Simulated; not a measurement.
K₂S (anti-fluorite, Fm-3m), the unnamed program at the PBEsol level (PAW), all energies at zero smearing, with the estimated change up to a 700 eV cutoff added, with one set of potentials and settings (totals compare only within such a set). Cell of 3 atoms (2 K, 1 S): -3920.189 eV.

```json
[
 {"element": "K", "reference phase": "Im-3m, 1 atoms in the cell", "E (eV/atom)": "-1516.0300"},
 {"element": "S", "reference phase": "Fddd, 32 atoms in the cell", "E (eV/atom)": "-884.8920"}
]
```

Formation energy per atom, worked out: (-3920.189 − 2×(-1516.0300) − 1×(-884.8920))/3 = -1.079 eV/atom (-104 kJ per mol of atoms), at 0 K, without zero-point energy or fitted corrections.

Measured, for comparison: ΔH_f (eV/atom) -1.31 [room temperature; 298 K; as given in Yubo Zhang, Daniil A. Kitchaev, Julia Yang et al., npj Computational Materials (2018), doi:10.1038/s41524-018-0065-z] against -1.08. The calculation is for a static lattice.

The cell was relaxed with PBEsol under the symmetry of its start. The references are the lowest solids computed at this level, not always the standard phases.

Potentials: the later of the program's two PAW sets.
